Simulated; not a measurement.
System: MgSiN2 (Pna2₁, No. 33). Method: PBEsol (plane waves, PAW).

Run with plane-wave cutoff 500 eV, 8×6×8 k mesh (along the axes of the cell as run), gaussian smearing 0.02 eV, scalar-relativistic PAW data made under PBE.

Cell (relaxed at this level):

```yaml
crystal:
  lattice:
    - [5.27637, 0.00000, 0.00000]
    - [0.00000, 6.47182, 0.00000]
    - [0.00000, 0.00000, 4.99407]
  atoms:
    - { symbol: Mg, position: [0.58407, 0.87727, 0.98824] }
    - { symbol: Mg, position: [0.41593, 0.12273, 0.48824] }
    - { symbol: Mg, position: [0.91593, 0.37727, 0.48824] }
    - { symbol: Mg, position: [0.08407, 0.62273, 0.98824] }
    - { symbol: Si, position: [0.07021, 0.12548, 0.99997] }
    - { symbol: Si, position: [0.92979, 0.87452, 0.49997] }
    - { symbol: Si, position: [0.42979, 0.62548, 0.49997] }
    - { symbol: Si, position: [0.57021, 0.37452, 0.99997] }
    - { symbol: N, position: [0.60886, 0.84454, 0.41033] }
    - { symbol: N, position: [0.39114, 0.15546, 0.91033] }
    - { symbol: N, position: [0.89114, 0.34454, 0.91033] }
    - { symbol: N, position: [0.10886, 0.65546, 0.41033] }
    - { symbol: N, position: [0.54832, 0.40437, 0.34748] }
    - { symbol: N, position: [0.45168, 0.59563, 0.84748] }
    - { symbol: N, position: [0.95168, 0.90437, 0.84748] }
    - { symbol: N, position: [0.04832, 0.09563, 0.34748] }
```

Q: What does this level give for the band gap?

A: 
- band gap = 4.04 eV (on the SCF k mesh)

Measured, for comparison: band gap 5.6 ± 0.2 eV (room temperature, not corrected to a static lattice, soft X-ray absorption and emission; as tabulated in Fang (2021), arXiv:2108.07545). Computed (rounded) less measured: band gap -1.56 eV.

Computed values are for the static lattice.

Computing time: around 16 core-minutes (rough).
